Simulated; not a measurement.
According to plane-wave PAW PBEsol, K$_{2}$S in the anti-fluorite structure (Fm-3m) relaxes to a = 7.336 Å. K has 4 nearest neighbours from 3.18 Å (tetrahedral); S has 8 nearest neighbours from 3.18 Å (cubic). Against the elements it lies at -1079 meV/atom, with no fitted shifts.

The Kohn–Sham gap is 2.35 eV (indirect). The valence maximum lies at X and the conduction minimum at Γ. HSE06 on the same cell gives 3.39 eV. The electron mass is 0.35 mₑ (isotropic).

An equation-of-state fit gives a bulk modulus of 20.0 GPa. The relaxed-ion elastic constants in GPa are C11 = 36.1, C12 = 12.0, C44 = 9.0. The elastic constants imply a Debye temperature near 241 K. Perturbation theory gives ε∞ = 3.16. Born charges are K +0.97, S -1.93 e.

Measured, for comparison: a (Å) 7.391 [temperature not stated; as given in Syrotyuk, Shved, Condensed Matter Physics (2015), arXiv:1510.06546] against 7.336; ΔH_f (eV/atom) -1.31 [room temperature; 298 K; as given in Yubo Zhang, Daniil A. Kitchaev, Julia Yang et al., npj Computational Materials (2018), doi:10.1038/s41524-018-0065-z] against -1.08. The calculation is for a static lattice.

The cell was relaxed with PBEsol under the symmetry of its start. The references are the lowest solids computed at this level, not always the standard phases.

Potentials: the later of the program's two PAW sets.
